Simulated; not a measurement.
System: C4H6, charge 0, multiplicity 1. 
Geometry from a B3LYP-D3(BJ)/def2-TZVP optimisation:
```
C
C 1 1.3155
H 2 1.0836 1 121.33
H 2 1.0836 3 117.34 1 -180.00
C 1 1.4618 2 148.28 3 -180.00
H 5 1.0841 1 118.81 2 73.51
H 5 1.0841 6 114.33 1 148.44
C 1 1.4618 2 148.28 3 0.00
H 8 1.0841 1 118.81 2 -73.51
H 8 1.0841 9 114.33 1 -148.44
```
Charge 0, spin multiplicity 1.

Computed values are from the program. Valence correlation only, unless marked. UHF or UKS for open shells. No spin-orbit coupling. No relativistic terms. CBS(X,Y): correlation extrapolated as X^-3; Hartree-Fock from the larger set. The bracket is a focal-point correction in the basis named.

```
Property                                                                                                            Result
-------------------------------------  -----------------------------------------------------------------------------------
atomisation energy De                                   4144.6 kJ/mol at RI-MP2/CBS(cc-pVTZ,cc-pVQZ)+[CCSD(T)-MP2]/cc-pVTZ
total energy                                             -155.7437 Eh at RI-MP2/CBS(cc-pVTZ,cc-pVQZ)+[CCSD(T)-MP2]/cc-pVTZ
dipole moment                                                                                0.38 D at CCSD(T)/aug-cc-pVDZ
T1 diagnostic                                                                                        0.010 at CCSD/cc-pVTZ
measured enthalpy of formation, 298 K           200.4 kJ/mol (G2/97 table in ASE (Curtiss et al.); older table, unchecked)
measured dipole moment                 0.40 D (NIST CCCBDB, as tabulated in the package chemicals; older table, unchecked)
```
